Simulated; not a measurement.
## Computed properties of Ni

Ni:
```cif
data_Ni
_chemical_formula_sum 'Ni1'
_space_group_name_H-M_alt 'P 1'
_space_group_IT_number 1
_cell_length_a 2.48798
_cell_length_b 2.48798
_cell_length_c 2.48798
_cell_angle_alpha 60.000
_cell_angle_beta 60.000
_cell_angle_gamma 60.000
loop_
_space_group_symop_operation_xyz
  'x, y, z'
loop_
_atom_site_label
_atom_site_type_symbol
_atom_site_fract_x
_atom_site_fract_y
_atom_site_fract_z
_atom_site_occupancy
Ni1 Ni 0.00000 0.00000 0.00000 1
```
Starting moments (μB, in the order of the atoms Ni): 0.7.

Space group Fm-3m (No. 225), fcc (Cu type); conventional cell a = b = c = 3.5185 Å, α = β = γ = 90.00°.

Method: PBE in a plane-wave PAW code. The cell and atoms are relaxed at this level. Other levels are named where they apply.

Cell and energy:

* **Volume per atom**: 10.89 Å³
* **Density**: 8.95 g/cm³

Electronic structure:

Electronic character: metallic (no gap)
Density of states at the Fermi level: 1.7 states/eV per atom (mean over ±0.08 eV)

Magnetism:

Magnetic order: ferromagnetic
Net moment: 0.64 μB per atom

Mechanics:

- Bulk modulus (Birch–Murnaghan fit) = 200 GPa
- Pressure derivative B′ = 4.9
- Elastic constants (relaxed ions, GPa) = C11 = 277, C12 = 159, C44 = 132
- Mechanical stability = stable (all eigenvalues of C positive)
- Hill bulk and shear moduli = 199 and 95.6 GPa
- Young's modulus = 247 GPa
- Poisson's ratio = 0.29
- Debye temperature from the elastic constants = 490 K

Measured values beside these (the calculation is for a static lattice, so differences also hold thermal and zero-point effects unless the basis says static lattice):

| quantity | measured | PBE | basis and source |
|---|---|---|---|
| a (Å) | 3.508 | 3.519 | static lattice; 0 K; static lattice: zero-point anharmonic expansion removed; as given in Daniel Mejia-Rodriguez, S. B. Trickey, Physical review. B. (2018), arXiv:1807.09216 |
| B₀ (GPa) | 192 | 200 | static lattice; 0 K; 0 K value with the zero-point phonon effect removed; as given in Daniel Mejia-Rodriguez, S. B. Trickey, Physical review. B. (2018), arXiv:1807.09216 |
| C11 (GPa) | 261 | 277 | 0 K or low temperature; 0 K; low-temperature values given for 0 K; zero-point effects included; as given in Changle Li, Song Lu, Levente Vitos, Scripta Materialia (2021), arXiv:2102.01972 |
| C12 (GPa) | 151 | 159 | 0 K or low temperature; 0 K; low-temperature values given for 0 K; zero-point effects included; as given in Changle Li, Song Lu, Levente Vitos, Scripta Materialia (2021), arXiv:2102.01972 |
| C44 (GPa) | 132 | 132 | 0 K or low temperature; 0 K; low-temperature values given for 0 K; zero-point effects included; as given in Changle Li, Song Lu, Levente Vitos, Scripta Materialia (2021), arXiv:2102.01972 |

Symmetry was held in the PBE relaxation. The final state is ferromagnetic, chosen from 3 collinear starts compared on coarse meshes (ties went to the first, and starts can fall back to one state), not a proven ground state. Textbook magnetic order: ferromagnetic. As this level gives no gap, shear constants depend on the k-mesh and smearing (Fermi–Dirac, 0.1 eV here). On the denser mesh and wider smearing of the elastic run this cell carries a stress of 0.4 GPa.

Potentials: the later of the program's two PAW sets.
